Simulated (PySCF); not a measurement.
# methylcyclopropane (C₄H₈): NMR shifts and spin-spin couplings

Wanted: the NMR shifts and spin-spin couplings of methylcyclopropane (C₄H₈) (`CC1CC1`), by calculation.

The runs use PySCF 2.14.0, with density-fitted response routines of our own; the level of theory stands in each step. All values are computed, except where a source is named. Atoms are numbered from 0 throughout.

**1. The molecule as given**

12 atoms, charge 0, multiplicity 1; geometry from: GFN2-xTB.

Bonds of the start (Å): C0–C1 1.51, C1–C2 1.50, C2–C3 1.50, C3–C1 1.50, C0–H4 1.09, C0–H5 1.09, C0–H6 1.09, C1–H7 1.08, C2–H8 1.08, C2–H9 1.08, C3–H10 1.08, C3–H11 1.08.

**2. Nuclear shieldings: PBE0/pcSseg-1**

The job: settings as JSON, then the geometry in Å.

```
{"job": {"kind": "nmr", "xc": "PBE0", "basis": "pcSseg-1"}, "charge": 0, "multiplicity": 1}
C      1.464131     0.124721     0.109509
C      0.121252    -0.193690    -0.497082
C     -0.985470    -0.713479     0.368725
C     -1.061412     0.674569    -0.193115
H      2.079383    -0.772080     0.169260
H      1.343358     0.527421     1.112614
H      1.992642     0.859992    -0.495719
H      0.183826    -0.596732    -1.501299
H     -1.646806    -1.467391    -0.030326
H     -0.793931    -0.821113     1.425658
H     -1.774267     0.873738    -0.978685
H     -0.921508     1.503359     0.484433
```

Level: GIAO PBE0/pcSseg-1 NMR shielding, non-relativistic, gas phase.

**Question.** This job is followed by: B3LYP/pcJ-1 indirect spin-spin coupling, non-relativistic, gas phase. Predict these results of the whole session: 13C shifts against TMS (PBE0/pcSseg-1, means over atoms taken as alike); 1H shifts against TMS (PBE0/pcSseg-1, means over atoms taken as alike); largest coupling of the table (B3LYP/pcJ-1).

**Answer**, as computed:

| quantity | value |
| --- | --- |
| 13C shifts against TMS (PBE0/pcSseg-1, means over atoms taken as alike) | 21.8, 8.2, 7.2 ppm |
| 1H shifts against TMS (PBE0/pcSseg-1, means over atoms taken as alike) | 1.09, 0.67, 0.43, -0.07 ppm |
| measured, and computed on the same scale | C1 δ 4.9, 8.2; C2 δ 5.6, 7.2 ppm |
| largest coupling of the table (B3LYP/pcJ-1) | 1J(C,H) C2–H8, 165.4 Hz |

2 measured 13C shifts can be compared: mean absolute error 2.4 ppm, mean signed error +2.4 ppm. Vibration, temperature and solvent are missing from the calculation, and it holds one conformer, so part of the miss against the measured shifts is not the functional's. Of the pairs tabulated at B3LYP/pcJ-1, C2–H8 (mean over like pairs) couples most strongly (165.4 Hz; Fermi contact 163.8 Hz). Couplings across rotatable bonds belong to this one conformer; where others are populated, the observed values are averages. The one measured coupling, C0–C1, differs from the computed size by 0.3 Hz; vibrational averaging and surroundings are not included.

**Sources of the measured values.**

Pretsch, Buehlmann, Badertscher, Structure Determination of Organic Compounds, 4th ed. (2009) reports, for a solution: 13C shift of C1 against TMS 4.9 ppm; 13C shift of C2, C3 against TMS 5.6 ppm.

Wall times with 12 atoms in the input: PBE0/pcSseg-1 NMR shielding, 5.1 s; B3LYP/pcJ-1 indirect spin-spin coupling, 9.6 s. They ran on one thread (processor not recorded). Each time covers all that its run computed.
